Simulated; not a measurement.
FeGe (P2_13): measured values beside static-lattice DFT from the program (plane waves, PAW), each functional on its own relaxed cell.

Basis and source of the measured values:
- a, V: room temperature; 295 K; as given in H. Wilhelm, M. Schmidt, R. Cardoso-Gil et al., Science and Technology of Advanced Materials (2007), arXiv:cond-mat/0703031

```
quantity     measured  r²SCAN
-----------  --------  ------
a (Å)           4.699   4.720
V (Å³/atom)     12.97   13.15
```

Where the basis is not the static lattice, differences also hold thermal and zero-point effects, which the calculations leave out.

Spin orders computed, not proven ground states: FeGe, P2_13 (Ge on 4a, Fe on 4a) ferromagnetic. The cell was relaxed under the symmetry of its start. Spin–orbit coupling is left out wherever it is not named.

Potentials: the later of the program's two PAW sets.

The program is a plane-wave DFT code.
